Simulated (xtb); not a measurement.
xtb input (GFN2-xTB):

```bash
xtb mol.xyz --gfn 2 --sp --chrg 1 --uhf 1
```
mol.xyz:
```
3

C     -0.00000000    -0.00000000    -0.71905699
N      0.00000000     0.00000000     0.41165659
H      0.00000000     0.00000000     1.43274585
```

Output:

```
-----------------------------------------------------------
     |                   =====================                   |
     |                           x T B                           |
     |                   =====================                   |
     |                         S. Grimme                         |
     |          Mulliken Center for Theoretical Chemistry        |
     |                    University of Bonn                     |
      -----------------------------------------------------------

   xtb is free software: you can redistribute it and/or modify it under
   the terms of the GNU Lesser General Public License as published by
   the Free Software Foundation, either version 3 of the License, or
   (at your option) any later version.

   xtb is distributed in the hope that it will be useful,
   but WITHOUT ANY WARRANTY; without even the implied warranty of
   MERCHANTABILITY or FITNESS FOR A PARTICULAR PURPOSE.  See the
   GNU Lesser General Public License for more details.

   Cite this work as:
   * C. Bannwarth, E. Caldeweyher, S. Ehlert, A. Hansen, P. Pracht,
     J. Seibert, S. Spicher, S. Grimme, WIREs Comput. Mol. Sci., 2020, 11,
     e01493. DOI: 10.1002/wcms.1493

   for GFN2-xTB:
   * C. Bannwarth, S. Ehlert and S. Grimme., J. Chem. Theory Comput., 2019,
     15, 1652-1671. DOI: 10.1021/acs.jctc.8b01176
   for GFN1-xTB:
   * S. Grimme, C. Bannwarth, P. Shushkov, J. Chem. Theory Comput., 2017,
     13, 1989-2009. DOI: 10.1021/acs.jctc.7b00118
   for GFN0-xTB:
   * P. Pracht, E. Caldeweyher, S. Ehlert, S. Grimme, ChemRxiv, 2019, preprint.
     DOI: 10.26434/chemrxiv.8326202.v1
   for GFN-FF:
   * S. Spicher and S. Grimme, Angew. Chem. Int. Ed., 2020, 59, 15665-15673.
     DOI: 10.1002/anie.202004239

   for ALPB and GBSA implicit solvation:
   * S. Ehlert, M. Stahn, S. Spicher, S. Grimme, J. Chem. Theory Comput.,
     2021, 17, 4250-4261. DOI: 10.1021/acs.jctc.1c00471

   for ddCOSMO and CPCM-X implicit solvation:
   * M. Stahn, S. Ehlert, S. Grimme, J. Phys. Chem. A,
     2023, XX, XXXX-XXXX. DOI: 10.1021/acs.jpca.3c04382

   for DFT-D4:
   * E. Caldeweyher, C. Bannwarth and S. Grimme, J. Chem. Phys., 2017,
     147, 034112. DOI: 10.1063/1.4993215
   * E. Caldeweyher, S. Ehlert, A. Hansen, H. Neugebauer, S. Spicher,
     C. Bannwarth and S. Grimme, J. Chem. Phys., 2019, 150, 154122.
     DOI: 10.1063/1.5090222
   * E. Caldeweyher, J.-M. Mewes, S. Ehlert and S. Grimme, Phys. Chem. Chem. Phys.
     2020, 22, 8499-8512. DOI: 10.1039/D0CP00502A

   for sTDA-xTB:
   * S. Grimme and C. Bannwarth, J. Chem. Phys., 2016, 145, 054103.
     DOI: 10.1063/1.4959605

   in the mass-spec context:
   * V. Asgeirsson, C. Bauer and S. Grimme, Chem. Sci., 2017, 8, 4879.
     DOI: 10.1039/c7sc00601b
   * J. Koopman and S. Grimme, ACS Omega 2019, 4, 12, 15120-15133.
     DOI: 10.1021/acsomega.9b02011

   for metadynamics refer to:
   * S. Grimme, J. Chem. Theory Comput., 2019, 155, 2847-2862
     DOI: 10.1021/acs.jctc.9b00143

   for SPH calculations refer to:
   * S. Spicher and S. Grimme, J. Chem. Theory Comput., 2021, 17, 1701-1714
     DOI: 10.1021/acs.jctc.0c01306

   for ONIOM refer to:
   * C. Plett, A. Katbashev, S. Ehlert, S. Grimme, M. Bursch,
     Phys. Chem. Chem. Phys., 2023, 25, 17860-17868. DOI: 10.1039/D3CP02178E

   for DIPRO refer to:
   * J. Kohn, N. Gildemeister, S. Grimme, D. Fazzi, A. Hansen,
     J. Chem. Phys., 2023, just accepted.

   for PTB refer to:
   * S. Grimme, M. Mueller, A. Hansen, J. Chem. Phys., 2023, 158, 124111.
     DOI: 10.1063/5.0137838

   with help from (in alphabetical order)
   P. Atkinson, C. Bannwarth, F. Bohle, G. Brandenburg, E. Caldeweyher
   M. Checinski, S. Dohm, S. Ehlert, S. Ehrlich, I. Gerasimov, C. Hölzer
   A. Katbashev, J. Kohn, J. Koopman, C. Lavigne, S. Lehtola, F. März, M. Müller,
   F. Musil, H. Neugebauer, J. Pisarek, C. Plett, P. Pracht, F. Pultar,
   J. Seibert, P. Shushkov, S. Spicher, M. Stahn, M. Steiner, T. Strunk,
   J. Stückrath, T. Rose, and J. Unsleber

   ID    Z sym.   atoms
    1    6 C      1
    2    7 N      2
    3    1 H      3

           -------------------------------------------------
          |                Calculation Setup                |
           -------------------------------------------------

           -------------------------------------------------
          |                 G F N 2 - x T B                 |
           -------------------------------------------------

        Reference                      10.1021/acs.jctc.8b01176
      * Hamiltonian:
        H0-scaling (s, p, d)           1.850000    2.230000    2.230000
        zeta-weighting                 0.500000
      * Dispersion:
        s8                             2.700000
        a1                             0.520000
        a2                             5.000000
        s9                             5.000000
      * Repulsion:
        kExp                           1.500000    1.000000
        rExp                           1.000000
      * Coulomb:
        alpha                          2.000000
        third order                    shell-resolved
        anisotropic                    true
        a3                             3.000000
        a5                             4.000000
        cn-shift                       1.200000
        cn-exp                         4.000000
        max-rad                        5.000000

          ...................................................
          :                      SETUP                      :
          :.................................................:
          :  # basis functions                   9          :
          :  # atomic orbitals                   9          :
          :  # shells                            5          :
          :  # electrons                         9          :
          :  max. iterations                   250          :
          :  Hamiltonian                  GFN2-xTB          :
          :  restarted?                      false          :
          :  GBSA solvation                  false          :
          :  PC potential                    false          :
          :  electronic temp.          300.0000000     K    :
          :  accuracy                    1.0000000          :
          :  -> integral cutoff          0.2500000E+02      :
          :  -> integral neglect         0.1000000E-07      :
          :  -> SCF convergence          0.1000000E-05 Eh   :
          :  -> wf. convergence          0.1000000E-03 e    :
          :  Broyden damping             0.4000000          :
          :  net charge                          1          :
          :  unpaired electrons                  1          :
          ...................................................

 iter      E             dE          RMSdq      gap      omega  full diag
   1     -4.7129258 -0.471293E+01  0.128E+01    6.66       0.0  T
   2     -4.7275922 -0.146663E-01  0.106E+01    4.97       1.0  T
   3     -4.9832013 -0.255609E+00  0.469E+00    5.43       1.0  T
   4     -4.9476756  0.355256E-01  0.321E+00    5.31       1.0  T
   5     -4.9836964 -0.360208E-01  0.519E-01    5.17       1.0  T
   6     -4.9840152 -0.318817E-03  0.212E-01    5.21       1.0  T
   7     -4.9840931 -0.779164E-04  0.121E-01    5.19       1.0  T
   8     -4.9841421 -0.489641E-04  0.281E-02    5.20       2.1  T
   9     -4.9841439 -0.175790E-05  0.107E-02    5.20       5.4  T
  10     -4.9841443 -0.422981E-06  0.752E-04    5.20      76.8  T
  11     -4.9841443 -0.579414E-09  0.278E-04    5.20     207.6  T

   *** convergence criteria satisfied after 11 iterations ***

         #    Occupation            Energy/Eh            Energy/eV
      -------------------------------------------------------------
         1        2.0000           -1.0397083             -28.2919
         2        2.0000           -0.9377981             -25.5188
         3        2.0000           -0.8999557             -24.4890
         4        2.0000           -0.8999557             -24.4890
         5        1.0000           -0.8031933             -21.8560 (HOMO)
         6                         -0.6121595             -16.6577 (LUMO)
         7                         -0.6121595             -16.6577
         8                         -0.2822816              -7.6813
         9                          0.7683576              20.9081
      -------------------------------------------------------------
                  HL-Gap            0.1910338 Eh            5.1983 eV
             Fermi-level           -0.7796254 Eh          -21.2147 eV

 SCC (total)                   0 d,  0 h,  0 min,  0.001 sec
 SCC setup                      ...        0 min,  0.000 sec (  5.549%)
 Dispersion                     ...        0 min,  0.000 sec (  1.578%)
 classical contributions        ...        0 min,  0.000 sec (  1.274%)
 integral evaluation            ...        0 min,  0.000 sec (  9.357%)
 iterations                     ...        0 min,  0.001 sec ( 61.946%)
 molecular gradient             ...        0 min,  0.000 sec ( 13.587%)
 printout                       ...        0 min,  0.000 sec (  6.159%)

         :::::::::::::::::::::::::::::::::::::::::::::::::::::
         ::                     SUMMARY                     ::
         :::::::::::::::::::::::::::::::::::::::::::::::::::::
         :: total energy              -4.854715393376 Eh    ::
         :: gradient norm              0.018919117028 Eh/a0 ::
         :: HOMO-LUMO gap              5.198293939782 eV    ::
         ::.................................................::
         :: SCC energy                -4.984144274723 Eh    ::
         :: -> isotropic ES            0.185904360789 Eh    ::
         :: -> anisotropic ES         -0.029584145427 Eh    ::
         :: -> anisotropic XC          0.025052486375 Eh    ::
         :: -> dispersion             -0.000328866733 Eh    ::
         :: repulsion energy           0.129428881347 Eh    ::
         :: add. restraining           0.000000000000 Eh    ::
         :: total charge               1.000000000000 e     ::
         :::::::::::::::::::::::::::::::::::::::::::::::::::::

           -------------------------------------------------
          |                Property Printout                |
           -------------------------------------------------

    * Orbital Energies and Occupations

         #    Occupation            Energy/Eh            Energy/eV
      -------------------------------------------------------------
         1        2.0000           -1.0397083             -28.2919
         2        2.0000           -0.9377981             -25.5188
         3        2.0000           -0.8999557             -24.4890
         4        2.0000           -0.8999557             -24.4890
         5        1.0000           -0.8031933             -21.8560 (HOMO)
         6                         -0.6121595             -16.6577 (LUMO)
         7                         -0.6121595             -16.6577
         8                         -0.2822816              -7.6813
         9                          0.7683576              20.9081
      -------------------------------------------------------------
                  HL-Gap            0.1910338 Eh            5.1983 eV
             Fermi-level           -0.7796254 Eh          -21.2147 eV

     #   Z          covCN         q      C6AA      α(0)
     1   6 C        0.911     0.362    26.398     8.599
     2   7 N        1.770     0.188    18.678     6.400
     3   1 H        0.860     0.450     0.398     0.988

 Mol. C6AA /au·bohr⁶  :        101.471820
 Mol. C8AA /au·bohr⁸  :       2503.933875
 Mol. α(0) /au        :         15.986259

Wiberg/Mayer (AO) data.
largest (>0.10) Wiberg bond orders for each atom

 ---------------------------------------------------------------------------
Note: The following floating-point exceptions are signalling: IEEE_DENORMAL
normal termination of xtb
     #   Z sym  total        # sym  WBO       # sym  WBO       # sym  WBO
 ---------------------------------------------------------------------------
     1   6 C    3.079 --     2 N    3.014
     2   7 N    3.740 --     1 C    3.014     3 H    0.727
     3   1 H    0.792 --     2 N    0.727
 ---------------------------------------------------------------------------

Topologies differ in total number of bonds
Writing topology from bond orders to xtbtopo.mol

molecular dipole:
                 x           y           z       tot (Debye)
 q only:        0.000       0.000       0.874
   full:       -0.000      -0.000       0.654       1.661
molecular quadrupole (traceless):
                xx          xy          yy          xz          yz          zz
 q only:       -2.041       0.000      -2.041       0.000       0.000       4.082
  q+dip:       -3.443       0.000      -3.443      -0.000       0.000       6.887
   full:       -2.589      -0.000      -2.589      -0.000       0.000       5.179

           -------------------------------------------------
          | TOTAL ENERGY               -4.854715393376 Eh   |
          | GRADIENT NORM               0.018919117028 Eh/α |
          | HOMO-LUMO GAP               5.198293939782 eV   |
           -------------------------------------------------

------------------------------------------------------------------------
------------------------------------------------------------------------
 total:
 SCF:
```
